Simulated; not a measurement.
# CH6B2: trial inputs and their diagnosis

Aim: try 3 inputs for CH6B2 as typed, read how each ends, and find what has to change.

Program: an electronic-structure code, Gaussian basis. Level of theory: the settings change from run to run. These are calculated values, not measurements.

1 further run of the same task is left out (it didn't finish).

## (1) The molecule

The geometry comes from an earlier relaxation with PBE0-D4 in a triple-zeta def2 set; it is a stationary point, not always the lowest conformer.

SMILES `BCB`, 9 atoms, charge 0, spin multiplicity 1.

Atoms are counted from 1 here; the program's logs count them from 0.

Bond lengths: B1–C2 1.550 Å, B1–H4 1.197 Å, B1–H5 1.197 Å, C2–B3 1.551 Å, C2–H6 1.089 Å, C2–H7 1.106 Å, B3–H8 1.197 Å, B3–H9 1.197 Å. Angles: C2–B1–H4 119.8°, C2–B1–H5 121.3°, H4–B1–H5 118.9°, B1–C2–B3 108.9°, B1–C2–H6 115.1°, B1–C2–H7 102.4°, B3–C2–H6 115.0°, B3–C2–H7 102.2°, H6–C2–H7 111.8°, C2–B3–H8 121.3°, C2–B3–H9 119.8°, H8–B3–H9 118.9°.

## (2) Input 1

The input, in.yaml:

```yaml
crystal:
  periodic: [false, false, false]
  atoms:
    - {symbol: B, position_ang: [-0.402315, 0.609570, -0.981698]}
    - {symbol: C, position_ang: [0.622410, 0.002712, -0.114400]}
    - {symbol: B, position_ang: [-0.018107, -0.489065, 1.167285]}
    - {symbol: H, position_ang: [-1.355566, -0.083835, -1.371301]}
    - {symbol: H, position_ang: [-0.422015, 1.775821, -1.335838]}
    - {symbol: H, position_ang: [1.527239, 0.573414, 0.065665]}
    - {symbol: H, position_ang: [0.930055, -0.941960, -0.690413]}
    - {symbol: H, position_ang: [0.255214, -0.067282, 2.261668]}
    - {symbol: H, position_ang: [-0.885802, -1.365225, 1.109758]}
basis:
  gaussian: {orbitals: cc-pVTZ-rifit}
hamiltonian: {xc: {name: B3LYP5}}
```

Run with:

```bash
dft run in.yaml --threads 2 --pin off --events-out ev --progress --plain --max-ram 4352MiB
```

Standard output:

```text
Functional definition: B3LYP5
  name "B3LYP5"
  cite "Stephens, Devlin, Chabalowski & Frisch, J. Phys. Chem. 98, 11623 (1994) doi:10.1021/j100096a001"
  cite "Becke, Phys. Rev. A 38, 3098 (1988) doi:10.1103/PhysRevA.38.3098"
  cite "Lee, Yang & Parr, Phys. Rev. B 37, 785 (1988) doi:10.1103/PhysRevB.37.785"
  cite "Vosko, Wilk & Nusair, Can. J. Phys. 58, 1200 (1980) doi:10.1139/p80-159"
  parameter a0 = 0.2
  parameter ax = 0.72
  parameter ac = 0.81
  exchange = (1 - a0 - ax)*slater_x + ax*b88_x + a0*exact_x
  correlation = (1 - ac)*vwn5_c + ac*lyp_c
980 factors; their error is unknown
mean field evaluation 1: about -2476.9985 eV, gradient 3.3e1 eV
mean field evaluation 2: about -2476.3165 eV, gradient 3.7e1 eV
mean field evaluation 4: about -2479.5694 eV, gradient 4.7e-1 eV
mean field evaluation 8: about -2479.5644 eV, gradient 2.8e-1 eV
mean field -2479.56445012 eV, -91.1223128329 hartree, gradient 6.6e-5 eV, S^2 0.000000; 0 other end points of the search recorded, 0 dependent functions left out
reference -2479.56461272 eV, -91.1223188081 hartree; 11, 11 occupied and 412, 412 virtual orbitals, 980 factors
Total energy: -2479.56461272 eV, -91.1223188081 hartree
```

It took 6.5 s on 2 threads of Arm Neoverse V1, shared host; peak memory 1.2 GiB.

Diagnosis: It ended without an error, which proves nothing about the input. The set cc-pVTZ-rifit is made for fitting, not for orbitals. Its coordinates are also moved off the relaxed structure. Its energy is that of an unsuitable basis. Fix: name an orbital basis such as cc-pVTZ, and keep the fitting set for the fitting key.

## (3) Input 2

The input, in.yaml:

```yaml
crystal:
  periodic: [false, false, false]
  atoms:
    - {symbol: B, position_ang: [-0.460925, 0.613151, -1.033307]}
    - {symbol: C, position_ang: [0.627840, -0.011744, -0.123423]}
    - {symbol: B, position_ang: [-0.041435, -0.532687, 1.174864]}
    - {symbol: H, position_ang: [-1.361928, -0.065615, -1.434204]}
    - {symbol: H, position_ang: [-0.430355, 1.770806, -1.335891]}
    - {symbol: H, position_ang: [1.510709, 0.606244, 0.030521]}
    - {symbol: H, position_ang: [0.871653, -0.950834, -0.654106]}
    - {symbol: H, position_ang: [0.258467, -0.096402, 2.248322]}
    - {symbol: H, position_ang: [-0.885523, -1.379218, 1.110123]}
basis:
  gaussian: {orbitals: aug-cc-pVTZ}
total_charge: 1
magnetization: {spin_polarized: true, initial_magnetization: 1}
hamiltonian: {xc: {name: HF}}
correlation: {method: mp2, frozen_orbitals: {B: 0}}
accuracy: high
output: {forces: true}
```

Launched as before.

Standard output:

```text
Functional definition: HF
  name "HF"
  cite "Fock, Z. Phys. 61, 126 (1930) doi:10.1007/BF01340294"
  parent pbe
  exchange = exact_x
  correlation = 0
Error: "frozen_orbitals" has no count for C
```

Wall time 0.05 s (2 threads of Arm Neoverse V1, shared host).

Diagnosis: The program refused the input. Frozen orbitals are typed for one element alone, and the program wants a count for each. It also asks for charge 1 and multiplicity 2, another species or state than the molecule above. To mend it, leave frozen_orbitals out, or give every element a count that its core really has, and set charge and spin to those of the species named.

## (4) Input 3

The input, in.yaml:

```yaml
crystal:
  periodic: [false, false, false]
  atoms:
    - {symbol: B, position_ang: [-0.460925, 0.613151, -1.033307]}
    - {symbol: C, position_ang: [0.627840, -0.011744, -0.123423]}
    - {symbol: B, position_ang: [-0.041435, -0.532687, 1.174864]}
    - {symbol: H, position_ang: [-1.361928, -0.065615, -1.434204]}
    - {symbol: H, position_ang: [-0.430355, 1.770806, -1.335891]}
    - {symbol: H, position_ang: [1.510709, 0.606244, 0.030521]}
    - {symbol: H, position_ang: [0.871653, -0.950834, -0.654106]}
    - {symbol: H, position_ang: [0.258467, -0.096402, 2.248322]}
    - {symbol: H, position_ang: [-0.885523, -1.379218, 1.110123]}
basis:
  gaussian: {orbitals: "6-31++G**"}
magnetization: {spin_polarized: true, initial_magnetization: 1}
hamiltonian: {xc: {name: rPW86-PBE}, dispersion: rvv10}
```

Same command.

Standard output:

```text
Error: a molecule whose nuclei and cores have a total charge of 22 cannot have a net charge of 0 together with 1 unpaired electrons
```

It took 0.05 s on 2 threads of Arm Neoverse V1, shared host.

What is wrong: The program refused the input. The number of unpaired electrons doesn't fit the electron count. Cure: make charge and initial_magnetization agree: an even electron count takes an even number of unpaired electrons.

## (5) Summary

| input | level | ended | cause | time |
| --- | --- | --- | --- | --- |
| 1 | B3LYP5/cc-pVTZ-rifit | converged | the set cc-pVTZ-rifit is made for fitting, not for orbitals | 6.5 s |
| 2 | MP2/aug-cc-pVTZ | refused | frozen orbitals are typed for one element alone, and the program wants a count for each | 0.05 s |
| 3 | rPW86-PBE/6-31++G** | refused | the number of unpaired electrons doesn't fit the electron count | 0.05 s |

In words: 1 converged, 2 refused. A refusal costs next to no computing time. The dangerous case is the input that converges on a wrong geometry, charge, spin, basis or grid: often only a look at the input shows it.
